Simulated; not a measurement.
In, first-principles data

In:
```
CELL_PARAMETERS angstrom
     -1.72647     1.72647     2.30180
      1.72647    -1.72647     2.30180
      1.72647     1.72647    -2.30180
ATOMIC_POSITIONS crystal
  In 0.00000 0.00000 0.00000
```

Space group I4/mmm (No. 139), body-centred tetragonal; conventional cell a = 3.4529 Å, b = 3.4529 Å, c = 4.6036 Å, α = 90.00°, β = 90.00°, γ = 90.00°.

Method: PBE (plane waves, PAW). The cell and atoms are relaxed at this level. Other levels are named where they apply.

Cell and energy:

* **Volume per atom**: 27.44 Å³
* **Density**: 6.95 g/cm³

Electronic structure:

- Electronic character: metallic (no gap)
- Density of states at the Fermi level: 0.45 states/eV per atom (mean over ±0.08 eV)

Measured values beside these (the calculation is for a static lattice, so differences also hold thermal and zero-point effects unless the basis says static lattice):

```tsv
quantity	measured	PBE	basis and source
V (Å³/atom)	25.70	27.44	static lattice; 0 K; as given in K. Lejaeghere, V. Van Speybroeck, G. Van Oost et al., Critical reviews in solid state and materials sciences (2013), arXiv:1204.2733
```

Its axis ratio c/a = 1.33 departs by over 6 % from that of the usual cell of this phase: another minimum, or an error of the functional. Symmetry was held in the PBE relaxation; whether a distortion lowers the energy is not shown. Axis ratios of metals converge slowly with the k-mesh, so a and c are less sure than the volume. Scalar-relativistic: spin–orbit coupling is off unless named, which matters more the heavier the elements.

Potentials: the earlier of the program's two PAW sets.
